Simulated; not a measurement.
In the unnamed program at the PBE level (PAW), ZrRu in the CsCl type structure (Pm-3m) relaxes to a = 3.270 Å. Against the elements it lies at -0.65 eV/atom, with no fitted shifts.

Electronic character: metallic (no gap).

Measured, for comparison: ΔH_f (eV/atom) -0.71 [room temperature; 298 K; as given in Amanda Wang, Ryan Kingsbury, Matthew McDermott et al., Scientific Reports (2021), doi:10.1038/s41598-021-94550-5] against -0.65. The calculation is for a static lattice.

The workflow started from a Materials Project entry (that database holds measured and hypothetical structures alike); the Crystallography Open Database files this formula in space group No. 221, but the cells were not matched. Whether it is the stable phase at ambient conditions was not checked. The cell was relaxed with PBE under the symmetry of its start; its stability against distortions is not shown here. The run is not spin-polarised. The references are the lowest solids computed at this level, not always the standard phases. Spin–orbit coupling is left out wherever it is not named.

Potentials: the later of the program's two PAW sets.
